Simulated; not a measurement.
According to the unnamed program at the HSE06 level (PAW), BeTe in the zinc blende structure (F-43m) relaxes to a = 5.631 Å. Te has 4 nearest neighbours from 2.44 Å (tetrahedral); Be has 4 nearest neighbours from 2.44 Å (tetrahedral).

The Kohn–Sham gap is 2.66 eV (indirect). The valence maximum lies at Γ and the conduction minimum at X (3 equivalent valleys).

The bulk modulus is 60.8 GPa. Bader charges are Te -1.53, Be +1.53 e.

Measured, for comparison: gap (eV) 2.80 [temperature not stated; as given in arXiv:1807.05623] against 2.66 (no spin–orbit coupling); a (Å) 5.626 [temperature not stated; as given in Fabio Bernardini, Maria Peressi, Vincenzo Fiorentini, Physical review. B, Condensed matter (2000), arXiv:cond-mat/0007180] against 5.631; B₀ (GPa) 67.0 [room temperature; as given in arXiv:2303.01780] against 60.8. The calculation is for a static lattice.

Symmetry was held in the HSE06 relaxation. The hybrid was solved on a coarse mesh, the path and, where they were found, the r²SCAN edge points; its band edges are the extreme levels among these. Spin–orbit coupling is left out wherever it is not named.

Potentials: the later of the program's two PAW sets.
